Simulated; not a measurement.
# NH₃− (doublet): trial inputs and their diagnosis

2 inputs are run for NH₃− (doublet) as typed; the log has to tell whether the result can be used and what must change.

Computed with an electronic-structure code, Gaussian basis. Level: the settings change from run to run.

26 further runs of the same task are left out: 7 for a known fault of the program, 9 that didn't finish, 10 set aside as unsound or not needed. Runs told in other sessions of the task aren't counted.

**1. The system**

The geometry is a PBE0/def2-TZVPD stationary point (not a proven minimum).

4 atoms, charge -1, spin multiplicity 2.

Atoms are counted from 1 here; the program's logs count them from 0.

Bond lengths: N1–H2 1.023 Å, N1–H3 1.023 Å, N1–H4 1.023 Å. Angles: H2–N1–H3 105.5°, H2–N1–H4 105.5°, H3–N1–H4 105.5°.

**2. Try 1**

Input file in.yaml:

```yaml
crystal:
  periodic: [false, false, false]
  atoms:
    - {symbol: N, position_ang: [0.001986, 0.002583, -0.071414]}
    - {symbol: H, position_ang: [0.931127, -0.002562, 0.357291]}
    - {symbol: H, position_ang: [-0.488328, 0.797474, 0.346746]}
    - {symbol: H, position_ang: [-0.470402, -0.830804, 0.288354]}
basis:
  gaussian: {orbitals: def2-SVP, point_charges: [{charge: -0.50, position_ang: [3.988, 0.893, -0.405]}]}
total_charge: -1
magnetization: {spin_polarized: false, initial_magnetization: 1}
correlation: {method: fic_mrcisd_q, electrons: valence}
scf: {lower_state_search: full}
```

Launch:

```sh
$ dft run in.yaml --threads 1 --pin off --events-out ev --progress --plain --max-ram 2393MiB
```

Standard output:

```text
Error: this correlation method needs an active space: name one as the reference
```

It took 0.03 s on 1 thread of Intel Xeon at 2.80GHz, shared host.

Diagnosis: The run was refused. This method needs an active space and has none. Fix: add an active_space block.

**3. Try 2**

Input file in.yaml:

```yaml
crystal:
  periodic: [false, false, false]
  atoms:
    - {symbol: N, position_ang: [0.001986, 0.002583, -0.071414]}
    - {symbol: H, position_ang: [0.931127, -0.002562, 0.357291]}
    - {symbol: H, position_ang: [-0.488328, 0.797474, 0.346746]}
    - {symbol: H, position_ang: [-0.470402, -0.830804, 0.288354]}
basis:
  gaussian: {orbitals: def2-mTZVP}
total_charge: -1
magnetization: {spin_polarized: false, initial_magnetization: 1}
correlation: {active_space: {ras: {orbitals: [4, 1, 22], electrons: 29, max_holes: 2, max_particles: 2}, fixed_orbitals: true}}
```

Same command.

Standard output:

```text
Functional definition: HF
  name "HF"
  cite "Fock, Z. Phys. 61, 126 (1930) doi:10.1007/BF01340294"
  parent pbe
  exchange = exact_x
  correlation = 0
264 factors; integrals over basis functions are off by at most 1.0e-3 eV
mean field evaluation 1: about -1525.1981 eV, gradient 1.6e1 eV
mean field evaluation 2: about -1525.1957 eV, gradient 1.6e1 eV
mean field evaluation 4: about -1526.0736 eV, gradient 2.2e0 eV
mean field evaluation 8: about -1526.0938 eV, gradient 5.8e-2 eV
a density is far from that of the atoms, so the factors are made again for it
280 factors; integrals over basis functions are off by at most 4.9e-4 eV
mean field evaluation 16: about -1526.0939 eV, gradient 2.8e-6 eV
mean field -1526.09385084 eV, -56.0829145947 hartree, gradient 2.9e-6 eV, S^2 0.750000; 1 other end points of the search recorded, 0 dependent functions left out
reference -1526.09385084 eV, -56.0829145947 hartree; 6, 5 occupied and 22, 23 virtual orbitals, 280 factors
Error: 29 electrons in 27 orbitals form no window around the highest filled level of the reference
```

Run time: 0.21 s. Hardware: 1 thread of Intel Xeon at 2.80GHz, shared host.

Diagnosis: The run stopped with an error. The electron count of the restricted space is wrong. Fix: count the correlated electrons again.

**4. Summary**

| try | level | ended | cause | time |
| --- | --- | --- | --- | --- |
| 1 | 'fic_mrcisd_q'/def2-SVP | refused | this method needs an active space and has none | 0.03 s |
| 2 | CISD/def2-mTZVP | stopped by an error | the electron count of the restricted space is wrong | 0.21 s |

1 refused, 1 stopped by an error.
